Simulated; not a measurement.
Chalcopyrite CuGaSe2, treated with PBEsol-D3(BJ) (PAW).

Run with plane-wave cutoff 520 eV, 8×8×8 k mesh, Fermi–Dirac smearing 0.01 eV, no spin polarisation, scalar-relativistic PAW data made under PBE.

Response to compression and expansion (c/a barely changes):

Shape and atoms are relaxed at each volume.

```
V (Å³/atom)  P (GPa)  direct gap at Γ (eV)
-----------  -------  --------------------
19.968          3.48                 0.443
20.384          1.64                 0.349
20.800          0.00                 0.259
21.216         -1.47                 0.173
21.632         -2.77                 0.093
```

A straight line through the gaps at Γ against ln V gives a volume deformation potential dE_g(Γ)/d ln V of -4.4 eV: the gap at Γ widens under compression.

Measured, for comparison: band gap 1.67 eV (temperature not stated, no zero-point or thermal correction, direct or pseudo-direct at Γ; as tabulated in Ghosh et al. (2024), arXiv:2401.16805).

Spin–orbit coupling is not included.

The program is a code for electronic structure.
